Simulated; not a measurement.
## Se, first-principles data

Se:
```yaml
crystal:
  lattice:
    - [4.03724, 0.00000, 0.00000]
    - [-2.01862, 3.49635, 0.00000]
    - [0.00000, 0.00000, 5.12266]
  atoms:
    - { symbol: Se, position: [0.24879, 0.00000, 0.83333] }
    - { symbol: Se, position: [0.00000, 0.24879, 0.16667] }
    - { symbol: Se, position: [0.75121, 0.75121, 0.50000] }
```

Space group P3_121 (No. 152), trigonal Se type; conventional cell a = 4.037 Å, b = 4.037 Å, c = 5.123 Å, α = 90.00°, β = 90.00°, γ = 120.00°.

Method: DFT-PBEsol with PAW potentials. Structure relaxed to zero pressure with the same functional. Other levels are named where they apply.

Cell and energy:

```
Item                  Value
---------------  ----------
Volume per atom    24.10 Å³
Density          5.44 g/cm³
```

Electronic structure:

```
Item                                                                       Result
----------------------------------------  ---------------------------------------
Band gap                                                       0.39 eV (indirect)
Valence-band maximum                      on the L–H line, 79 % of the way from L
Conduction-band minimum                               at H (2 equivalent valleys)
Smallest direct gap on the standard path                                  0.44 eV
```

Mechanics:

```
Item                                                                                                                        Result
-----------------------------------------------------------  ---------------------------------------------------------------------
Bulk modulus (Birch–Murnaghan fit)                                                                                        22.8 GPa
Pressure derivative B′                                                                                                         9.5
Elastic constants (relaxed ions, GPa)                        C11 = 36.0, C12 = 10.2, C13 = 28.4, C14 = 12.2, C33 = 103, C44 = 37.7
Mechanical stability                                                                        stable (all eigenvalues of C positive)
Hill bulk and shear moduli                                                                                       28.5 and 19.3 GPa
Young's modulus                                                                                                           47.2 GPa
Poisson's ratio                                                                                                               0.22
Debye temperature from the elastic constants                                                                                 215 K
Piezoelectric stress constants (proper, relaxed ions, C/m²)                 e11 = -1.03, e12 = e26 = 1.03, e14 = -0.16, e25 = 0.16
```

Measured values beside these (the calculation is for a static lattice, so differences also hold thermal and zero-point effects unless the basis says static lattice):

```tsv
quantity	measured	PBEsol	basis and source
gap (eV)	1.95	0.39 (no spin–orbit coupling)	optical gap; temperature not stated; as given in Hadeel Moustafa, Jiban Kangsabanik, Fabian Bertoldo et al., Physical Review Materials (2024), arXiv:2306.05092
```

The PBEsol relaxation kept the symmetry of its start. A crystal of weakly bound chains computed without a dispersion correction: the cell and the soft elastic constants depend strongly on that. Spin–orbit coupling is left out wherever it is not named.

Potentials: the later of the program's two PAW sets.
